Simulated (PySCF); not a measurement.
# [NH4]+ (SMILES [NH4+]) at M06-2X/def2-TZVPP

Aim: the vertical ionisation energy of [NH4]+ at M06-2X/def2-TZVPP, from 2 runs. 

Program for the calculation: PySCF 2.14.0.

5 further runs of the same task are left out: 1 that didn't finish, 4 set aside as unsound or not needed. Runs told in other sessions of the task aren't counted.

**Experimental background.**

The rotational data for the gas-phase ion belong to the deuterated isotopologue $\mathrm{NH_3D^+}$, a prolate symmetric top. Its ground-state constant is $B_0 = 131412.1315 \pm 0.013$ MHz ($1\sigma$), from millimetre-wave action spectroscopy of ions in a 4 K trap, fitted together with earlier ro-vibrational data [2]. The $J_K = 1_0$–$0_0$ frequency, equal to $2B_0 - 4D_J$, is $262817 \pm 6$ MHz ($3\sigma$), derived from infrared laser spectra, in a discharge, of the isotopologue's $\nu_4$ band, which is an N–H stretch and not the bend that carries this label in $\mathrm{NH_4^+}$ [1]. Zero-point motion places $B_0$ slightly below the equilibrium constant.

The vibrational values come from infrared spectra of ions in ices. The $\nu_4$ bend lies near 1450 cm$^{-1}$ in unphotolysed HNCO/NH$_3$ ice warmed to 120 K [4], near 1475 cm$^{-1}$ in photolysed H$_2$O/CO$_2$/NH$_3$/O$_2$ ices at 160 K [4], and near 1490 cm$^{-1}$ in ion-irradiated H$_2$O:NH$_3$:CO ice at 13 K [3]. Differences in matrix, counterion and temperature may explain the spread. A broad feature at 3000 cm$^{-1}$ in the HNCO/NH$_3$ ice is assigned to $\nu_1$, following earlier literature, and blends with overtones and combinations [4]. That stretch is infrared-inactive in the free tetrahedral ion, so the feature is a doubtful measure of its frequency.

Sources

[1] "Improved determination of the 1(0)-0(0) rotational frequency of NH3D+ from the high resolution spectrum of the v4 infrared band" (2013, arXiv:1306.3792)
[2] "Laboratory rotational ground state transitions of NH$_3$D$^+$ and CF$^+$" (2016, arXiv:1607.02369)
[3] "Radiolysis of ammonia-containing ices by energetic, heavy and highly charged ions inside dense astrophysical environments" (2009, arXiv:0910.3595)
[4] "Origin of the 6.85 micron band near young stellar objects: The ammonium ion (NH4+) revisited" (2002, arXiv:astro-ph/0212230)

The runs below aren't set against these values.

**1. Starting point**

[NH4]+ has 5 atoms, charge +1, and is taken as a singlet. As SMILES, `[NH4+]`. The coordinates come from a GFN2-xTB relaxation.

Bond lengths: N1–H2 1.030 Å, N1–H3 1.029 Å, N1–H4 1.030 Å, N1–H5 1.030 Å. Angles: H2–N1–H3 109.5°, H2–N1–H4 109.4°, H2–N1–H5 109.5°, H3–N1–H4 109.5°, H3–N1–H5 109.4°, H4–N1–H5 109.5°.

**2. The energy at M06-2X/def2-TZVPP**

Input file start.xyz:

```xyz
5

N      0.000080     0.000050    -0.000010
H      0.455870    -0.450720     0.805650
H     -0.977900     0.217540     0.236550
H      0.024080    -0.637350    -0.808220
H      0.497880     0.870480    -0.233970
```

Input file calc.py:

```python
from pyscf import gto, dft

system = gto.M(
    atom='start.xyz',
    spin=0,
    charge=1,
    verbose=3,
    max_memory=1860,
    basis='def2-tzvpp',
)

ks = dft.RKS(system, xc='m06-2x')
ks.conv_tol = 1e-10
ks.grids.level = 5
ks.kernel()
if not ks.converged:
    ks = ks.newton().run(ks.mo_coeff, ks.mo_occ)

energy = ks.e_tot
print('E(%s) = %.9f' % ('M06-2X', energy))
```

On the command line:

```console
OMP_NUM_THREADS=1 python calc.py
```

The log of the run:

```text
converged SCF energy = -56.8877674057604
E(M06-2X) = -56.887767406
```

Wall time 11 s (1 thread of Arm Neoverse V2, shared host); peak memory 0.45 GiB.

**3. Doublet [NH4]2+ at the same level**

Input file job.py:

```python
from pyscf import gto, dft

mol = gto.Mole()
mol.atom = '''
N        0.000080       0.000050      -0.000010
H        0.455870      -0.450720       0.805650
H       -0.977900       0.217540       0.236550
H        0.024080      -0.637350      -0.808220
H        0.497880       0.870480      -0.233970
'''
mol.charge = 2
mol.basis = 'def2-tzvpp'
mol.spin = 1
mol.verbose = 3
mol.max_memory = 1860
mol.build()

mf = dft.UKS(mol, xc='m06-2x')
mf.conv_tol = 1e-10
mf.grids.level = 5
mf.kernel()
if not mf.converged:
    mf = mf.newton().run(mf.mo_coeff, mf.mo_occ)

e_tot = mf.e_tot
print('E = %.10f Eh' % e_tot)
```

On the command line:

```console
OMP_NUM_THREADS=1 python job.py
```

The log of the run:

```text
WARN: HOMO -0.555299596492468 >= LUMO -0.555299596492465

converged SCF energy = -55.9146001365602  <S^2> = 0.75112922  2S+1 = 2.0011289
E = -55.9146001366 Eh
```

Wall time 52 s (1 thread of Arm Neoverse V2, shared host); peak memory 0.48 GiB.

**4. Outcome**

At M06-2X/def2-TZVPP:

| quantity | value |
| --- | --- |
| singlet [NH4]+: total energy | -56.88777 Eh |
| singlet [NH4]+: HOMO energy | -24.28 eV |
| singlet [NH4]+: LUMO energy | -5.34 eV |
| singlet [NH4]+: HOMO–LUMO gap | 18.94 eV |
| doublet [NH4]2+: total energy | -55.91460 Eh |
| doublet [NH4]2+: HOMO energy (highest over α and β) | -35.55 eV |
| doublet [NH4]2+: LUMO energy (lowest over α and β) | -28.48 eV |
| doublet [NH4]2+: ⟨S²⟩ | 0.751 |
| vertical ionisation energy (to the doublet dication) | 26.481 eV |

In words: The vertical ionisation energy comes to 26.48 eV (2555 kJ/mol). The negative HOMO energy of the first species, 24.28 eV, lies 2.20 eV below that difference. Mulliken charges (singlet [NH4]+) run from -0.11 on N1 to +0.28 on H5; they depend strongly on the basis.
